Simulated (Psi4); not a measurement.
# NO2 (nitrogen dioxide) at UBHLYP/cc-pVTZ

What is the energy change on altering one bond length of NO2 (nitrogen dioxide) at UBHLYP/cc-pVTZ? 

Program for the calculation: Psi4 1.11.

2 further runs of the same task are left out: 2 set aside as unsound or not needed.

**What was measured.**

NIST CCCBDB quotes, for the gas: dipole moment 0.32 D.

How close the calculation comes is told below.

### Step 1. Starting point

NO2: 3 atoms, total charge 0, spin state doublet. As SMILES, `[O]N=O`. The shape is that of a PBE0-D4/def2-TZVP optimisation.

Bond lengths: O1–N2 1.183 Å, N2–O3 1.183 Å. Angles: O1–N2–O3 134.8°.

### Step 2. Energy and gradient at UBHLYP/cc-pVTZ

Input file run.py:

```python
import psi4

psi4.set_memory('2200 MB')
psi4.set_num_threads(1)
psi4.core.set_output_file('psi4.out', False)

m = psi4.geometry("""
0 2
O      0.39638895    -2.04504271     0.00117163
N     -0.50166559    -0.01721540    -0.27569214
O      0.10523885     2.06225812     0.27452051
units au
symmetry c1
no_reorient
no_com
""")

psi4.set_options({
    'basis': 'cc-pVTZ',
    'reference': 'uks',
    'puream': True,
    'e_convergence': 1e-09,
    'd_convergence': 1e-08,
    'scf_type': 'pk',
    'dft_radial_points': 99,
    'dft_spherical_points': 590,
    'maxiter': 100,
})

energy_value, wavefunction = psi4.gradient('bhhlyp', return_wfn=True)
psi4.oeprop(wavefunction, 'MULLIKEN_CHARGES', 'WIBERG_LOWDIN_INDICES', 'QUADRUPOLE', title='BHHLYP')
print('gradient / Eh bohr^-1')
print(energy_value.np.round(6))
print(f'energy = {wavefunction.energy():.10f} Eh')
for k, v in sorted(psi4.core.scalar_variables().items()):
    print(f'{k:45s} {v:18.10f}')
```

On the command line:

```console
python run.py
```

psi4.out:

```text
[...]
  Running in c1 symmetry.
[...]
  Nuclear repulsion =   65.620562330016966
[...]
  Multiplicity = 2
[...]
  Nalpha       = 12
  Nbeta        = 11
[...]
    Number of basis functions: 90
[...]
   @UKS iter   1:  -204.95677700608078   -2.49662e-01   5.55210e-03 DIIS/ADIIS
[...]
   @UKS iter  13:  -205.03637665658280   -6.30962e-12   6.01839e-09 DIIS
[...]
   @S^2 Observed:                7.578379949E-01
[...]
    Orbital Energies [Eh]
    ---------------------
    Alpha Occupied:
       1A    -19.801054     2A    -19.801029     3A    -15.073054
       4A     -1.454571     5A     -1.293841     6A     -0.795387
       7A     -0.691889     8A     -0.674737     9A     -0.661529
      10A     -0.476611    11A     -0.448095    12A     -0.372770
    Alpha Virtual:
      13A     -0.031941    14A      0.257971    15A      0.332999
      16A      0.441625    17A      0.449483    18A      0.449928
      19A      0.542758    20A      0.596906    21A      0.645831
      22A      0.655662    23A      0.668973    24A      0.709722
      25A      0.710693    26A      0.980347    27A      0.980754
[...]
  @UKS Final Energy:  -205.03637665658280
   => Energetics <=
    Nuclear Repulsion Energy =             65.6205623300169663
    One-Electron Energy =                -409.9950965989317524
    Two-Electron Energy =                 151.7335575055796255
    DFT Exchange-Correlation Energy =     -12.3953998932476654
    Empirical Dispersion Energy =           0.0000000000000000
    VV10 Nonlocal Energy =                  0.0000000000000000
    Total Energy =                       -205.0363766565828030
[...]
  -Total Gradient:
     Atom            X                  Y                   Z
    ------   -----------------  -----------------  -----------------
       1        0.008510903568    -0.018845074266     0.002663082014
       2       -0.014316265760    -0.000495884328    -0.007868236097
       3        0.005805728981     0.019340971120     0.005205355651
[...]
 Multipole Moments:
 ------------------------------------------------------------------------------------
     Multipole            Electronic (a.u.)      Nuclear  (a.u.)        Total (a.u.)
 ------------------------------------------------------------------------------------
 L = 1.  Multiply by 2.5417464519 to convert [e a0] to [Debye]
 Dipole X            :         -0.6567221            0.5013633           -0.1553589
 Dipole Y            :         -0.0225564            0.0172155           -0.0053409
 Dipole Z            :         -0.3610733            0.2756921           -0.0853812
 Magnitude           :                                                    0.1773551
 L = 2.  Multiply by 1.3450342976 to convert [e a0^2] to [Debye ang]
 Quadrupole XX       :        -14.3994511            3.1072739          -11.2921772
 Quadrupole XY       :          4.8521088           -4.6883667            0.1637421
[...]
  Mulliken Charges: (a.u.)
   Center  Symbol    Alpha    Beta     Spin     Total
       1     O     4.21497  3.95213  0.26283 -0.16710
       2     N     3.57006  3.09574  0.47433  0.33420
       3     O     4.21497  3.95213  0.26284 -0.16710
   Total alpha = 12.00000, Total beta = 11.00000, Total charge = -0.00000
  Wiberg Bond Indices using Orthogonal Lowdin Orbitals:
  Total Bond Index:
  Irrep: 1 Size: 3 x 3
[...]
```

On the terminal:

```text
gradient / Eh bohr^-1
[[ 0.008511 -0.018845  0.002663]
 [-0.014316 -0.000496 -0.007868]
 [ 0.005806  0.019341  0.005205]]
energy = -205.0363766566 Eh
CURRENT ENERGY                                   -205.0363766566
CURRENT REFERENCE ENERGY                         -205.0363766566
DD SOLVATION ENERGY                                 0.0000000000
DFT FUNCTIONAL TOTAL ENERGY                      -205.0363766566
DFT TOTAL ENERGY                                 -205.0363766566
DFT VV10 ENERGY                                     0.0000000000
DFT XC ENERGY                                     -12.3953998932
GRID ELECTRONS ALPHA                               11.9999999907
GRID ELECTRONS BETA                                10.9999999853
GRID ELECTRONS TOTAL                               22.9999999760
NUCLEAR REPULSION ENERGY                           65.6205623300
ONE-ELECTRON ENERGY                              -409.9950965989
PCM POLARIZATION ENERGY                             0.0000000000
PE ENERGY                                           0.0000000000
SCF ITERATION ENERGY                             -205.0363766566
SCF ITERATIONS                                     13.0000000000
SCF TOTAL ENERGY                                 -205.0363766566
TWO-ELECTRON ENERGY                               151.7335575056
XC GRID RADIAL POINTS                              99.0000000000
XC GRID SPHERICAL POINTS                          590.0000000000
XC GRID TOTAL POINTS                           165702.0000000000
```

Wall time 16 s (1 thread of AMD EPYC 9R45 (Zen 5), shared host); peak memory 0.74 GiB.

### Step 3. The distorted shape: a single-point energy at UBHLYP/cc-pVTZ

Input file calc.dat:

```
memory 2.2 GB

molecule {
  0 2
  O
  N 1 r2
  O 2 r3 1 a3

  r2 = 1.182713
  r3 = 1.5375
  a3 = 134.7938
  symmetry c1
  no_reorient
  no_com
}

set {
  reference            uks
  puream               true
  e_convergence        1e-09
  d_convergence        1e-08
  scf_type             pk
  dft_radial_points    99
  dft_spherical_points 590
  maxiter              100
}

energy("bhhlyp/cc-pVTZ")
```

On the command line:

```console
psi4 calc.dat calc.out -n 1
```

calc.out:

```text
[...]
  Running in c1 symmetry.
[...]
  Nuclear repulsion =   57.796277627886340
[...]
  Multiplicity = 2
[...]
  Nalpha       = 12
  Nbeta        = 11
[...]
    Number of basis functions: 90
[...]
   @UKS iter   1:  -204.78783231717784   -6.84161e-01   7.01570e-03 DIIS/ADIIS
[...]
   @UKS iter  25:  -204.96287223255086   -2.55795e-12   5.22404e-09 DIIS
[...]
   @S^2 Observed:                7.933358418E-01
[...]
    Orbital Energies [Eh]
    ---------------------
    Alpha Occupied:
       1A    -19.855679     2A    -19.788286     3A    -15.072990
       4A     -1.416998     5A     -1.154626     6A     -0.828685
       7A     -0.657001     8A     -0.648837     9A     -0.615577
      10A     -0.468535    11A     -0.434790    12A     -0.393970
    Alpha Virtual:
      13A     -0.086107    14A      0.037798    15A      0.286327
      16A      0.451009    17A      0.462012    18A      0.493277
      19A      0.518590    20A      0.582264    21A      0.613669
      22A      0.644361    23A      0.678566    24A      0.708293
      25A      0.722619    26A      0.971781    27A      0.981122
[...]
  @UKS Final Energy:  -204.96287223255086
   => Energetics <=
    Nuclear Repulsion Energy =             57.7962776278863402
    One-Electron Energy =                -394.7085222831786950
    Two-Electron Energy =                 144.2434719896715762
    DFT Exchange-Correlation Energy =     -12.2940995669301110
    Empirical Dispersion Energy =           0.0000000000000000
    VV10 Nonlocal Energy =                  0.0000000000000000
    Total Energy =                       -204.9628722325508647
[...]
 Multipole Moments:
 ------------------------------------------------------------------------------------
     Multipole            Electronic (a.u.)      Nuclear  (a.u.)        Total (a.u.)
 ------------------------------------------------------------------------------------
 L = 1.  Multiply by 2.5417464519 to convert [e a0] to [Debye]
 Dipole X            :         -0.2662494            0.0026983           -0.2635511
 Dipole Y            :          0.3981199            0.0002460            0.3983658
 Dipole Z            :          0.0000000            0.0000000            0.0000000
 Magnitude           :                                                    0.4776552
[...]
```

Wall time 18 s (1 thread of AMD EPYC 9R45 (Zen 5), shared host); peak memory 0.74 GiB.

### Step 4. What came out

Level: UBHLYP/cc-pVTZ.

| quantity | value |
| --- | --- |
| first shape: total energy | -205.03638 Eh |
| first shape: dipole moment | 0.45 D |
| first shape: HOMO energy (highest over α and β) | -10.14 eV |
| first shape: LUMO energy (lowest over α and β) | -2.32 eV |
| first shape: ⟨S²⟩ | 0.758 |
| first shape: largest force on an atom | 1.072 eV/Å |
| distorted shape: total energy | -204.96287 Eh |
| distorted shape: dipole moment | 1.21 D |
| distorted shape: HOMO energy (highest over α and β) | -10.48 eV |
| distorted shape: LUMO energy (lowest over α and β) | -2.85 eV |
| distorted shape: ⟨S²⟩ | 0.793 |
| energy change with the N2–O3 bond stretched from 1.183 to 1.538 Å | 2.000 eV |

With the N2–O3 bond stretched from 1.183 to 1.538 Å the energy rises by 2.00 eV (46 kcal/mol). The first shape isn't relaxed at this level, so the change isn't measured from a minimum. The largest force (first shape) is 1.07 eV/Å: the shape isn't a stationary point for this species at this level. Experiment gives 0.32 D for the dipole moment (NIST CCCBDB), so the computed value is 0.13 D (41 %) too high.
